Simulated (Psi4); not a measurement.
**A workflow on HF (hydrogen fluoride)**

Aim: a structure relaxation (CAM-B3LYP/aug-cc-pVDZ), then the harmonic vibrations, then the energy (MP2-F12/cc-pVDZ-F12), then the excited states (TDA-CAM-B3LYP/aug-cc-pVDZ) of HF (hydrogen fluoride). 

The results are computed with Psi4 1.11.

**What was measured.**

From NIST CCCBDB, for the gas: dipole moment 1.82 D.

The runs below are set against these values where they give the same quantity.

**1. The structure to begin with**

The species is HF (2 atoms), meant as a singlet with charge 0. SMILES: `F`. All atoms were displaced at random from a relaxed shape. The run starts from this shape.

Bond lengths: F1–H2 0.841 Å.

**2. A geometry optimisation at CAM-B3LYP/aug-cc-pVDZ (density fitting) (run 1)**

Input file job.dat:

```
memory 1600 mb

molecule {
  0 1
  F     -0.447223     0.142117    -0.160536
  H      0.306755    -0.122189     0.100994
  symmetry c1
}

set {
  geom_maxiter 60
}

result, w = opt("cam-b3lyp/aug-cc-pVDZ", return_wfn=True)
print_variables()
```

Run with:

```
$ psi4 -i job.dat -o job.out -n 1
```

job.out:

```text
[...]
  Running in c1 symmetry.
[...]
  Nuclear repulsion =    5.665187515650974
[...]
  Multiplicity = 1
[...]
  Nalpha       = 5
  Nbeta        = 5
[...]
    Number of basis functions: 32
[...]
   @DF-RKS iter   1:  -100.37033203078870   -2.14989e-01   1.28736e-02 DIIS/ADIIS
[...]
   @DF-RKS iter   5:  -100.43542661950300   -9.16600e-12   6.40907e-09 DIIS
[...]
  @DF-RKS Final Energy:  -100.43542661950300
   => Energetics <=
    Nuclear Repulsion Energy =              5.1511859164944092
    One-Electron Energy =                -150.2767324049623312
    Two-Electron Energy =                  52.6943353221616988
    DFT Exchange-Correlation Energy =      -8.0042154531967835
    Empirical Dispersion Energy =           0.0000000000000000
    VV10 Nonlocal Energy =                  0.0000000000000000
    Total Energy =                       -100.4354266195030192
[...]
 Multipole Moments:
 ------------------------------------------------------------------------------------
     Multipole            Electronic (a.u.)      Nuclear  (a.u.)        Total (a.u.)
 ------------------------------------------------------------------------------------
 L = 1.  Multiply by 2.5417464519 to convert [e a0] to [Debye]
 Dipole X            :         -0.0000000            0.0000000           -0.0000000
 Dipole Y            :         -0.0000000            0.0000000           -0.0000000
 Dipole Z            :         -0.1488407            0.8670235            0.7181828
 Magnitude           :                                                    0.7181828
[...]
  -Total Gradient:
     Atom            X                  Y                   Z
    ------   -----------------  -----------------  -----------------
       1       -0.000000000000     0.000000000000     0.000211435348
       2        0.000000000000    -0.000000000000    -0.000208576035
[...]
    Final optimized geometry and variables:
    Molecular point group: c1
    Full point group: C_inf_v
    Geometry (in Angstrom), charge = 0, multiplicity = 1:
    F           -0.000000000000    -0.000000000000    -0.046575372873
    H            0.000000000000     0.000000000000     0.877987431350
  Variable Map:
  ----------------------------------------------------------------------------
  "CURRENT ENERGY"              =>    -100.435426619503
  "CURRENT REFERENCE ENERGY"    =>    -100.435426619503
  "DD SOLVATION ENERGY"         =>       0.000000000000
  "DFT FUNCTIONAL TOTAL ENERGY" =>    -100.435426619503
  "DFT TOTAL ENERGY"            =>    -100.435426619503
  "DFT VV10 ENERGY"             =>       0.000000000000
[...]
```

The script printed:

```text
Optimizer: Optimization complete!
```

Run time: 5.1 s. Hardware: 1 thread of Intel Xeon 6975P-C (Granite Rapids), shared host; peak memory 0.28 GiB.

Step by step:

| step | energy from the first frame kept (eV) | largest force (eV/Å) |
| --- | --- | --- |
| 0 | 0.0000 | 6.8244 |
| 1 | -0.2557 | 0.5492 |
| 2 | -0.2579 | 0.1455 |
| 3 | -0.2581 | 0.0396 |
| 4 | -0.2581 | 0.0109 |

After the run. Bond lengths: F1–H2 0.925 Å.

**3. The harmonic vibrations at CAM-B3LYP/aug-cc-pVDZ (density fitting) (run 2)**

Input file job.py:

```python
import psi4

psi4.set_memory('1600 MB')
psi4.set_num_threads(1)
psi4.set_output_file('psi4.out', False)

geom = psi4.geometry("""
0 1
F     -0.85229105     0.27107365    -0.30585406
H      0.71469253    -0.27823194     0.23768219
units au
symmetry c1
""")

psi4.set_options({
    'basis': 'aug-cc-pVDZ',
    't': 600.0,
    'rotational_symmetry_number': 1,
})

e = psi4.frequencies("cam-b3lyp", molecule=geom)
print(f'cam-b3lyp energy: {e:.10f} Eh')
for k in ('ZPVE', 'ENTHALPY', 'GIBBS FREE ENERGY'):
    print(f'{k}: {psi4.variable(k):.8f} Eh')
for k, v in sorted(psi4.core.scalar_variables().items()):
    print(f'{k:45s} {v:18.10f}')
```

Run with:

```
$ python job.py
```

psi4.out:

```text
[...]
  Running in c1 symmetry.
[...]
  Nuclear repulsion =    5.151184971575945
[...]
  Multiplicity = 1
[...]
  Nalpha       = 5
  Nbeta        = 5
[...]
    Number of basis functions: 32
[...]
   @DF-RKS iter   1:  -100.38009862850357   -2.55093e-01   1.25325e-02 DIIS/ADIIS
[...]
   @DF-RKS iter   8:  -100.43541757019207   -4.14957e-12   5.51031e-09 DIIS
[...]
    Orbital Energies [Eh]
    ---------------------
    Doubly Occupied:
       1A    -24.786597     2A     -1.292294     3A     -0.630734
       4A     -0.495312     5A     -0.495312
[...]
  @DF-RKS Final Energy:  -100.43541757019207
   => Energetics <=
    Nuclear Repulsion Energy =              5.1662977934867831
    One-Electron Energy =                -150.3022283649355302
    Two-Electron Energy =                  52.7057801188866222
    DFT Exchange-Correlation Energy =      -8.0052671176299359
    Empirical Dispersion Energy =           0.0000000000000000
    VV10 Nonlocal Energy =                  0.0000000000000000
    Total Energy =                       -100.4354175701920582
[...]
 Multipole Moments:
 ------------------------------------------------------------------------------------
     Multipole            Electronic (a.u.)      Nuclear  (a.u.)        Total (a.u.)
 ------------------------------------------------------------------------------------
 L = 1.  Multiply by 2.5417464519 to convert [e a0] to [Debye]
 Dipole X            :          0.0000000            0.0000000            0.0000000
 Dipole Y            :         -0.0000000           -0.0000000           -0.0000000
 Dipole Z            :         -0.1480884            0.8644874            0.7163990
 Magnitude           :                                                    0.7163990
[...]
  -Total Gradient:
     Atom            X                  Y                   Z
    ------   -----------------  -----------------  -----------------
       1       -0.000000000000    -0.000000000000     0.003345878621
       2       -0.000000000000     0.000000000000    -0.003342998549
[...]
  ==> Harmonic Vibrational Analysis <==
[...]
  Freq [cm^-1]                4094.6868
[...]
  IR activ [km/mol]            124.2256
[...]
  Total E_0, Enthalpy at 0 [K]                                                         -100.42609824 [Eh]
[...]
  Total H, Enthalpy at  600.00 [K]                                                     -100.41944692 [Eh]
[...]
  Total G, Gibbs energy at  600.00 [K]                                                 -100.46377532 [Eh]
[...]
```

Standard output:

```text
cam-b3lyp energy: -100.4354266196 Eh
ZPVE: 0.00932838 Eh
ENTHALPY: -100.41944692 Eh
GIBBS FREE ENERGY: -100.46377532 Eh
CURRENT ENERGY                                   -100.4354266196
CURRENT REFERENCE ENERGY                         -100.4354266196
DD SOLVATION ENERGY                                 0.0000000000
DFT FUNCTIONAL TOTAL ENERGY                      -100.4354266196
DFT TOTAL ENERGY                                 -100.4354266196
DFT VV10 ENERGY                                     0.0000000000
DFT XC ENERGY                                      -8.0042152934
ENTHALPY                                         -100.4194469195
ENTHALPY CORRECTION                                 0.0159797001
FINDIF NUMBER                                       7.0000000000
GIBBS FREE ENERGY                                -100.4637753195
GIBBS FREE ENERGY CORRECTION                       -0.0283486999
GRID ELECTRONS ALPHA                                4.9999999667
GRID ELECTRONS BETA                                 4.9999999667
GRID ELECTRONS TOTAL                                9.9999999334
NUCLEAR REPULSION ENERGY                            5.1511849716
ONE-ELECTRON ENERGY                              -150.2767300010
PCM POLARIZATION ENERGY                             0.0000000000
PE ENERGY                                           0.0000000000
SCF ITERATION ENERGY                             -100.4354266196
SCF ITERATIONS                                      8.0000000000
SCF TOTAL ENERGY                                 -100.4354266196
THERMAL ENERGY                                   -100.4213470058
THERMAL ENERGY CORRECTION                           0.0140796138
TWO-ELECTRON ENERGY                                52.6943337033
ZERO K ENTHALPY                                  -100.4260982368
ZPVE                                                0.0093283828
```

Wall time 8.7 s (1 thread of Intel Xeon 6975P-C (Granite Rapids), shared host); peak memory 0.27 GiB.

**4. A single-point energy at MP2-F12/cc-pVDZ-F12 (density fitting, density fitting for correlation) (run 3)**

Input file calc.inp:

```
memory 1600 mb

molecule molecule1 {
  0 1
  F     -0.451013     0.143446    -0.161851
  H      0.378199    -0.147234     0.125776
}

set basis cc-pVDZ-F12
set freeze_core true

energy('mp2-f12')
```

Run with:

```
$ psi4 -i calc.inp -o calc.out -n 1
```

calc.out:

```text
[...]
  Running in c2v symmetry.
[...]
  Nuclear repulsion =    5.151184965822542
[...]
  Multiplicity = 1
[...]
  Nalpha       = 5
  Nbeta        = 5
[...]
    Number of basis functions: 39
[...]
   @DF-RHF iter   1:  -100.01959269427411   -3.94291e-01   1.45992e-02 ADIIS/DIIS
[...]
   @DF-RHF iter   9:  -100.05906450133280   -3.53850e-12   7.85933e-09 DIIS
[...]
    Orbital Energies [Eh]
    ---------------------
    Doubly Occupied:
       1A1   -26.299423     2A1    -1.600706     3A1    -0.766858
       1B2    -0.649387     1B1    -0.649387
[...]
  @DF-RHF Final Energy:  -100.05906450133280
   => Energetics <=
    Nuclear Repulsion Energy =              5.1511849658225417
    One-Electron Energy =                -150.4889768078163854
    Two-Electron Energy =                  45.2787273406610424
    Total Energy =                       -100.0590645013327844
[...]
 Multipole Moments:
 ------------------------------------------------------------------------------------
     Multipole            Electronic (a.u.)      Nuclear  (a.u.)        Total (a.u.)
 ------------------------------------------------------------------------------------
 L = 1.  Multiply by 2.5417464519 to convert [e a0] to [Debye]
 Dipole X            :          0.0000000            0.0000000            0.0000000
 Dipole Y            :          0.0000000           -0.0000000           -0.0000000
 Dipole Z            :         -0.0948544            0.8670237            0.7721692
 Magnitude           :                                                    0.7721692
[...]
```

Wall time 2.3 s (1 thread of Intel Xeon 6975P-C (Granite Rapids), shared host); peak memory 0.33 GiB.

**5. The excited states at TDA-CAM-B3LYP/aug-cc-pVDZ (density fitting, save jk yes) (run 4)**

Input file input.dat:

```
memory 1.6 GB

molecule molecule1 {
  0 1
  F     -0.451013     0.143446    -0.161851
  H      0.378199    -0.147234     0.125776
}

set basis aug-cc-pVDZ
set save_jk true

from psi4.driver.procrouting.response.scf_response import tdscf_excitations
E, wfn = energy("cam-b3lyp", return_wfn=True)
states = tdscf_excitations(wfn, states=6, tda=True)
print_variables()
```

Run with:

```
$ psi4 input.dat output.dat -n 1
```

output.dat:

```text
[...]
  Running in c2v symmetry.
[...]
  Nuclear repulsion =    5.151184965822542
[...]
  Multiplicity = 1
[...]
  Nalpha       = 5
  Nbeta        = 5
[...]
    Number of basis functions: 32
[...]
   @DF-RKS iter   1:  -100.38009862849930   -2.55093e-01   2.11955e-02 ADIIS/DIIS
[...]
   @DF-RKS iter   7:  -100.43542661955757   -4.64979e-10   9.08839e-08 DIIS
[...]
    Orbital Energies [Eh]
    ---------------------
    Doubly Occupied:
       1A1   -24.786633     2A1    -1.291424     3A1    -0.630068
       1B1    -0.495060     1B2    -0.495060
[...]
  @DF-RKS Final Energy:  -100.43542661955757
   => Energetics <=
    Nuclear Repulsion Energy =              5.1511849658225417
    One-Electron Energy =                -150.2767295774249305
    Two-Electron Energy =                  52.6943331992560005
    DFT Exchange-Correlation Energy =      -8.0042152072111961
    Empirical Dispersion Energy =           0.0000000000000000
    VV10 Nonlocal Energy =                  0.0000000000000000
    Total Energy =                       -100.4354266195575747
[...]
 Multipole Moments:
 ------------------------------------------------------------------------------------
     Multipole            Electronic (a.u.)      Nuclear  (a.u.)        Total (a.u.)
 ------------------------------------------------------------------------------------
 L = 1.  Multiply by 2.5417464519 to convert [e a0] to [Debye]
 Dipole X            :          0.0000000            0.0000000            0.0000000
 Dipole Y            :          0.0000000           -0.0000000           -0.0000000
 Dipole Z            :         -0.1488405            0.8670237            0.7181832
 Magnitude           :                                                    0.7181832
[...]
**********                               WARNING                                **********
**********       The names of excited state variables changed between 1.5       **********
[...]
**********                               WARNING                                **********
**********  Length-gauge rotatory strengths are **NOT** gauge-origin invariant  **********
[...]
                                    Excitation Energy         Total Energy        Oscillator Strength             Rotatory Strength
[...]
Excited State    1 (1 B2):   0.35194 au   129.46 nm f = 0.0388
[...]
Excited State    3 (1 A1):   0.49586 au   91.89 nm f = 0.1422
[...]
Excited State    4 (1 A2):   0.51751 au   88.04 nm f = 0.0000
[...]
Excited State    5 (1 A2):   0.52055 au   87.53 nm f = 0.0000
[...]
Excited State    6 (1 A1):   0.52055 au   87.53 nm f = 0.0000
[...]
```

Run time: 3.3 s. Hardware: 1 thread of Intel Xeon 6975P-C (Granite Rapids), shared host; peak memory 0.25 GiB.

The roots found:

| excited state | energy (eV) | strength | label |
| --- | --- | --- | --- |
| 1 | 9.577 | 0.0388 | B2 1 |
| 2 | 9.577 | 0.0388 | B1 1 |
| 3 | 13.493 | 0.1422 | A1 1 |
| 4 | 14.082 | 0.0000 | A2 1 |
| 5 | 14.165 | 0.0000 | A2 1 |
| 6 | 14.165 | 0.0000 | A1 1 |

**6. Outcome**

| quantity | value |
| --- | --- |
| run 1, CAM-B3LYP/aug-cc-pVDZ: total energy at the end | -100.43543 Eh |
| run 1, CAM-B3LYP/aug-cc-pVDZ: dipole moment | 1.83 D |
| run 1, CAM-B3LYP/aug-cc-pVDZ: HOMO energy | -13.47 eV |
| run 1, CAM-B3LYP/aug-cc-pVDZ: LUMO energy | 0.04 eV |
| run 1, CAM-B3LYP/aug-cc-pVDZ: HOMO–LUMO gap | 13.51 eV |
| run 1, CAM-B3LYP/aug-cc-pVDZ: bond length | 0.925 Å |
| run 2, CAM-B3LYP/aug-cc-pVDZ: harmonic wavenumber | 4095 cm⁻¹ |
| run 2, CAM-B3LYP/aug-cc-pVDZ: zero-point energy | 24.5 kJ/mol |
| run 2, CAM-B3LYP/aug-cc-pVDZ: ideal-gas entropy at 600 K (symmetry number 1 as used) | 46.4 cal/(mol K) |
| run 3, MP2-F12/cc-pVDZ-F12: total energy | -100.37672 Eh |
| run 3, MP2-F12/cc-pVDZ-F12: HOMO energy (Hartree–Fock orbitals) | -17.67 eV |
| run 3, MP2-F12/cc-pVDZ-F12: LUMO energy (Hartree–Fock orbitals) | 3.72 eV |
| run 3, MP2-F12/cc-pVDZ-F12: HOMO–LUMO gap (Hartree–Fock orbitals) | 21.39 eV |
| run 3, MP2-F12/cc-pVDZ-F12: correlation energy (1 core orbital frozen) | -314.2 mEh |
| run 4, TDA-CAM-B3LYP/aug-cc-pVDZ: ground-state or mean-field energy | -100.43543 Eh |
| run 4, TDA-CAM-B3LYP/aug-cc-pVDZ: dipole moment (CAM-B3LYP Kohn–Sham density) | 1.83 D |
| run 4, TDA-CAM-B3LYP/aug-cc-pVDZ: HOMO energy (CAM-B3LYP Kohn–Sham orbitals) | -13.47 eV |
| run 4, TDA-CAM-B3LYP/aug-cc-pVDZ: LUMO energy (CAM-B3LYP Kohn–Sham orbitals) | 0.04 eV |
| run 4, TDA-CAM-B3LYP/aug-cc-pVDZ: HOMO–LUMO gap (CAM-B3LYP Kohn–Sham orbitals) | 13.51 eV |
| run 4, TDA-CAM-B3LYP/aug-cc-pVDZ: lowest excitation energy | 9.58 eV |

In words: The optimisation (run 1, CAM-B3LYP/aug-cc-pVDZ) took 5 steps and changed the energy by -0.258 eV. The one mode (run 2, CAM-B3LYP/aug-cc-pVDZ) is real, so the shape is a minimum at this level. At CAM-B3LYP/aug-cc-pVDZ: Experiment gives 1.82 D for the dipole moment (NIST CCCBDB), so the computed value is within 0.01 D. The brightest of the 6 transitions from the ground state lies at 13.49 eV (92 nm, f = 0.142); the lowest, at 9.58 eV, has f = 0.039. Roots above 13.5 eV lie over the negative of the HOMO energy, where those of Rydberg kind are poorly described; valence roots are less touched.
